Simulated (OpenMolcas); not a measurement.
# [NH4]+ (ammonium): a chain of runs

We compute a series of 8 runs (HF/def2-TZVPP, CASSCF(8,8)/def2-TZVPP, CASPT2(8,8)/def2-TZVPP, CASPT2[IPEA 0](8,8)/def2-TZVPP, SC-NEVPT2(8,8)/def2-TZVPP, PC-NEVPT2(8,8)/def2-TZVPP, MC-PDFT[tPBE](8,8)/def2-TZVPP, MC-PDFT[ftPBE](8,8)/def2-TZVPP) of [NH4]+ (ammonium). 

The results are computed with OpenMolcas 26.06.

**What is known from experiment.**

The rotational data for the gas-phase ion belong to the deuterated isotopologue $\mathrm{NH_3D^+}$, a prolate symmetric top. Its ground-state constant is $B_0 = 131412.1315 \pm 0.013$ MHz ($1\sigma$), from millimetre-wave action spectroscopy of ions in a 4 K trap, fitted together with earlier ro-vibrational data [2]. The $J_K = 1_0$–$0_0$ frequency, equal to $2B_0 - 4D_J$, is $262817 \pm 6$ MHz ($3\sigma$), derived from infrared laser spectra, in a discharge, of the isotopologue's $\nu_4$ band, which is an N–H stretch and not the bend that carries this label in $\mathrm{NH_4^+}$ [1]. Zero-point motion places $B_0$ slightly below the equilibrium constant.

The vibrational values come from infrared spectra of ions in ices. The $\nu_4$ bend lies near 1450 cm$^{-1}$ in unphotolysed HNCO/NH$_3$ ice warmed to 120 K [4], near 1475 cm$^{-1}$ in photolysed H$_2$O/CO$_2$/NH$_3$/O$_2$ ices at 160 K [4], and near 1490 cm$^{-1}$ in ion-irradiated H$_2$O:NH$_3$:CO ice at 13 K [3]. Differences in matrix, counterion and temperature may explain the spread. A broad feature at 3000 cm$^{-1}$ in the HNCO/NH$_3$ ice is assigned to $\nu_1$, following earlier literature, and blends with overtones and combinations [4]. That stretch is infrared-inactive in the free tetrahedral ion, so the feature is a doubtful measure of its frequency.

Sources

[1] "Improved determination of the 1(0)-0(0) rotational frequency of NH3D+ from the high resolution spectrum of the v4 infrared band" (2013, arXiv:1306.3792)
[2] "Laboratory rotational ground state transitions of NH$_3$D$^+$ and CF$^+$" (2016, arXiv:1607.02369)
[3] "Radiolysis of ammonia-containing ices by energetic, heavy and highly charged ions inside dense astrophysical environments" (2009, arXiv:0910.3595)
[4] "Origin of the 6.85 micron band near young stellar objects: The ammonium ion (NH4+) revisited" (2002, arXiv:astro-ph/0212230)

This is context; the session makes no direct comparison.

### Step 1. The system as given

The species is [NH4]+ (5 atoms), meant as a singlet with charge +1. As SMILES, `[NH4+]`. The shape is that of a PBE0-D4/def2-TZVP optimisation.

Bond lengths: N1–H2 1.024 Å, N1–H3 1.024 Å, N1–H4 1.024 Å, N1–H5 1.024 Å. Angles: H2–N1–H3 109.5°, H2–N1–H4 109.5°, H2–N1–H5 109.5°, H3–N1–H4 109.5°, H3–N1–H5 109.5°, H4–N1–H5 109.5°.

### Step 2. The energy at HF/def2-TZVPP (run 1)

File step1.input:

```
&gateway
 baslib = $CurrDir
 coord
 5
 bohr
 N      0.00001890     0.00001890     0.00000000
 H      0.85666954    -0.84633274     1.51368952
 H     -1.83762638     0.40852099     0.44448248
 H      0.04524004    -1.19706591    -1.51867840
 H      0.93571679     1.63485876    -0.43951250
 basis = def2-TZVPP
 group = NoSym

&seward

&scf
 charge = 1
 prorbitals = 1 1
```

The basis set def2-TZVPP is read from a file made from the Basis Set Exchange's data (not shown).

On the command line:

```bash
export MOLCAS_MEM=1860
pymolcas step1.input > step1.log
```

The log of the run:

```text
--- Start Module: gateway ---
[...]
--- Stop Module: gateway /rc=_RC_ALL_IS_WELL_ ---
--- Start Module: seward ---
[...]
      Basis functions           87
--- Stop Module: seward /rc=_RC_ALL_IS_WELL_ ---
[...]
--- Start Module: scf ---
[...]
       Convergence after  11 Iterations
[...]
::    Total SCF energy                                -56.5660436043
[...]
      Total spin, S                                     0.0000000000
[...]
      Total electronic charge=   10.000000
      Total            charge=    1.000000
[...]
      Dipole Moment (debye):
      Origin of the operator (angstrom)=    0.0000    0.0000   -0.0000
                   X= -4.0000E-05               Y= -5.5796E-05               Z= -1.2536E-05           Total=  6.9788E-05
      Center of Charge (angstrom)
[...]
--- Stop Module: scf /rc=_RC_ALL_IS_WELL_ ---
[...]
```

Wall time 6 s (1 thread of Arm Neoverse V1, shared host); peak memory 0.48 GiB.

### Step 3. A single-point energy at CASSCF(8,8)/def2-TZVPP (run 2)

File step2.inp:

```
* H4N CASSCF

&GATEWAY
 BASLIB = $CurrDir
 COORD
 5
 bohr
 N      0.00001890     0.00001890     0.00000000
 H      0.85666954    -0.84633274     1.51368952
 H     -1.83762638     0.40852099     0.44448248
 H      0.04524004    -1.19706591    -1.51867840
 H      0.93571679     1.63485876    -0.43951250
 BASIS = def2-TZVPP
 GROUP = NoSym

&SEWARD

&RASSCF
 FILEORB = $CurrDir/step1.ScfOrb
 SPIN = 1
 NACTEL = 8 0 0
 INACTIVE = 1
 RAS2 = 8
 ORBLISTING = Nothing
```

The basis set def2-TZVPP is read from a file made from the Basis Set Exchange's data (not shown).

On the command line:

```bash
export MOLCAS_MEM=1860
pymolcas step2.inp > step2.log
```

The log of the run:

```text
--- Start Module: gateway ---
[...]
--- Stop Module: gateway /rc=_RC_ALL_IS_WELL_ ---
--- Start Module: seward ---
[...]
      Basis functions           87
--- Stop Module: seward /rc=_RC_ALL_IS_WELL_ ---
[...]
--- Start Module: rasscf ---
[...]
      Number of active orbitals                  8
[...]
      Spin quantum number                      0.0
[...]
      Active orbitals                            8
[...]
      Number of CSFs                          1764
[...]
      Number of root(s) required                 1
[...]
      Convergence after 11 iterations
[...]
      printout of CI-coefficients larger than  0.05 for root  1
      energy=     -56.671590
      conf/sym  11111111     Coeff  Weight
             1  22220000  -0.98084 0.96205
            23  22200020   0.06016 0.00362
            42  2u2d0ud0   0.05382 0.00290
            51  u22du0d0   0.05455 0.00298
            67  22020002   0.06150 0.00378
            75  2ud20u0d   0.05074 0.00257
[...]
      Natural orbitals and occupation numbers for root  1
      sym 1:   1.985558   1.978961   1.978961   1.978960   0.017441   0.020039   0.020040   0.020040
      ************************************************************************************************************************
      *                                                    Final results                                                     *
[...]
::    RASSCF root number  1 Total energy:    -56.67158987
[...]
      Total electronic charge=   10.000000
      Total            charge=    1.000000
[...]
      Dipole Moment (debye):
      Origin of the operator (angstrom)=    0.0000    0.0000   -0.0000
                   X= -3.6640E-05               Y= -5.0748E-05               Z= -1.1330E-05           Total=  6.3610E-05
      Center of Charge (angstrom)
[...]
--- Stop Module: rasscf /rc=_RC_ALL_IS_WELL_ ---
[...]
```

Wall time 8.4 s (1 thread of Arm Neoverse V1, shared host); peak memory 0.48 GiB.

Runs 3 to 6 aren't shown in full; the table further down has their settings and results.

### Step 4. A single-point energy at MC-PDFT[tPBE](8,8)/def2-TZVPP (run 7)

File step7.input:

```
>>> EXPORT MOLCAS_PRINT=2

&gateway
  baslib=$CurrDir
  coord
  5
  bohr
  N      0.00001890     0.00001890     0.00000000
  H      0.85666954    -0.84633274     1.51368952
  H     -1.83762638     0.40852099     0.44448248
  H      0.04524004    -1.19706591    -1.51867840
  H      0.93571679     1.63485876    -0.43951250
  basis=def2-TZVPP
  group=NoSym

&seward

&rasscf
  fileorb=$CurrDir/step2.RasOrb
  spin=1
  nactel=8 0 0
  inactive=1
  ras2=8
  orblisting=Nothing

&mcpdft
  ksdft=T:PBE
```

The basis set def2-TZVPP is read from a file made from the Basis Set Exchange's data (not shown).

On the command line:

```bash
export MOLCAS_MEM=1860
pymolcas step7.input > step7.log
```

The log of the run:

```text
--- Start Module: gateway ---
[...]
--- Stop Module: gateway /rc=_RC_ALL_IS_WELL_ ---
[...]
      Basis functions           87
[...]
--- Start Module: rasscf ---
[...]
      Number of active orbitals                  8
[...]
      Spin quantum number                      0.0
[...]
      Active orbitals                            8
[...]
      Number of CSFs                          1764
[...]
      Number of root(s) required                 1
[...]
      Convergence after  6 iterations
[...]
      printout of CI-coefficients larger than  0.05 for root  1
      energy=     -56.671590
      conf/sym  11111111     Coeff  Weight
             1  22220000   0.98084 0.96205
            23  22200020  -0.06016 0.00362
            42  2u2d0ud0  -0.05381 0.00290
            51  u22du0d0  -0.05455 0.00298
            67  22020002  -0.06152 0.00378
            75  2ud20u0d  -0.05069 0.00257
[...]
      Natural orbitals and occupation numbers for root  1
      sym 1:   1.985558   1.978961   1.978961   1.978960   0.017441   0.020039   0.020040   0.020040
      ************************************************************************************************************************
      *                                                    Final results                                                     *
[...]
::    RASSCF root number  1 Total energy:    -56.67158987
[...]
      Total electronic charge=   10.000000
      Total            charge=    1.000000
[...]
      Dipole Moment (debye):
      Origin of the operator (angstrom)=    0.0000    0.0000   -0.0000
                   X= -3.6613E-05               Y= -5.0734E-05               Z= -1.1352E-05           Total=  6.3588E-05
      Center of Charge (angstrom)
[...]
--- Stop Module: rasscf /rc=_RC_ALL_IS_WELL_ ---
[...]
--- Start Module: mcpdft ---
[...]
::    MCPDFT root number  1 Total energy:    -56.83155923
[...]
```

It took 8.1 s on 1 thread of Arm Neoverse V1, shared host; peak memory 0.48 GiB.

### Step 5. The energy at MC-PDFT[ftPBE](8,8)/def2-TZVPP (run 8)

File step8.input:

```
>>> EXPORT MOLCAS_PRINT=2
&GATEWAY
BasLib = $CurrDir
Coord
5
bohr
N      0.00001890     0.00001890     0.00000000
H      0.85666954    -0.84633274     1.51368952
H     -1.83762638     0.40852099     0.44448248
H      0.04524004    -1.19706591    -1.51867840
H      0.93571679     1.63485876    -0.43951250
Basis = def2-TZVPP
Group = NoSym
&SEWARD
&RASSCF
FileOrb = $CurrDir/step2.RasOrb
Spin = 1
Nactel = 8 0 0
Inactive = 1
Ras2 = 8
OrbListing = Nothing
&MCPDFT
KSDFT = FT:PBE
```

The basis set def2-TZVPP is read from a file made from the Basis Set Exchange's data (not shown).

On the command line:

```bash
export MOLCAS_MEM=1860
pymolcas step8.input > step8.log
```

The log of the run:

```text
--- Start Module: gateway ---
[...]
--- Stop Module: gateway /rc=_RC_ALL_IS_WELL_ ---
[...]
      Basis functions           87
[...]
--- Start Module: rasscf ---
[...]
      Number of active orbitals                  8
[...]
      Spin quantum number                      0.0
[...]
      Active orbitals                            8
[...]
      Number of CSFs                          1764
[...]
      Number of root(s) required                 1
[...]
      Convergence after  6 iterations
[...]
      printout of CI-coefficients larger than  0.05 for root  1
      energy=     -56.671590
      conf/sym  11111111     Coeff  Weight
             1  22220000   0.98084 0.96205
            23  22200020  -0.06016 0.00362
            42  2u2d0ud0  -0.05381 0.00290
            51  u22du0d0  -0.05455 0.00298
            67  22020002  -0.06152 0.00378
            75  2ud20u0d  -0.05069 0.00257
[...]
      Natural orbitals and occupation numbers for root  1
      sym 1:   1.985558   1.978961   1.978961   1.978960   0.017441   0.020039   0.020040   0.020040
      ************************************************************************************************************************
      *                                                    Final results                                                     *
[...]
::    RASSCF root number  1 Total energy:    -56.67158987
[...]
      Total electronic charge=   10.000000
      Total            charge=    1.000000
[...]
      Dipole Moment (debye):
      Origin of the operator (angstrom)=    0.0000    0.0000   -0.0000
                   X= -3.6613E-05               Y= -5.0734E-05               Z= -1.1352E-05           Total=  6.3588E-05
      Center of Charge (angstrom)
[...]
--- Stop Module: rasscf /rc=_RC_ALL_IS_WELL_ ---
[...]
--- Start Module: mcpdft ---
[...]
::    MCPDFT root number  1 Total energy:    -56.85277994
[...]
```

It took 8.1 s on 1 thread of Arm Neoverse V1, shared host; peak memory 0.48 GiB.

### Step 6. The series

| run | level | active rule | inactive | energy (Eh) | wall time |
| --- | --- | --- | --- | --- | --- |
| 1 | HF/def2-TZVPP | – | – | -56.566044 | 6 s |
| 2 | CASSCF(8,8)/def2-TZVPP | full valence | 1 | -56.671590 | 8.4 s |
| 3 | CASPT2(8,8)/def2-TZVPP | full valence | 1 | -56.800972 | 8.7 s |
| 4 | CASPT2[IPEA 0](8,8)/def2-TZVPP | full valence | 1 | -56.801580 | 8.7 s |
| 5 | SC-NEVPT2(8,8)/def2-TZVPP | full valence | 1 | -56.786758 | 8.7 s |
| 6 | PC-NEVPT2(8,8)/def2-TZVPP | full valence | 1 | -56.788025 | 8.7 s |
| 7 | MC-PDFT[tPBE](8,8)/def2-TZVPP | full valence | 1 | -56.831559 | 8.1 s |
| 8 | MC-PDFT[ftPBE](8,8)/def2-TZVPP | full valence | 1 | -56.852780 | 8.1 s |

### Step 7. What came out

| quantity | value |
| --- | --- |
| run 8, MC-PDFT[ftPBE](8,8)/def2-TZVPP: total energy | -56.85278 Eh |

What this shows: Below the HF energy at the same shape and in the same basis (def2-TZVPP): CASSCF(8,8) -105.5 mEh; CASPT2(8,8) -234.9 mEh; CASPT2[IPEA 0](8,8) -235.5 mEh; SC-NEVPT2(8,8) -220.7 mEh; PC-NEVPT2(8,8) -222.0 mEh. Active-space methods hold only the correlation inside their space unless a perturbation or CI step follows. All runs together took 66 s, the longest 8.7 s.
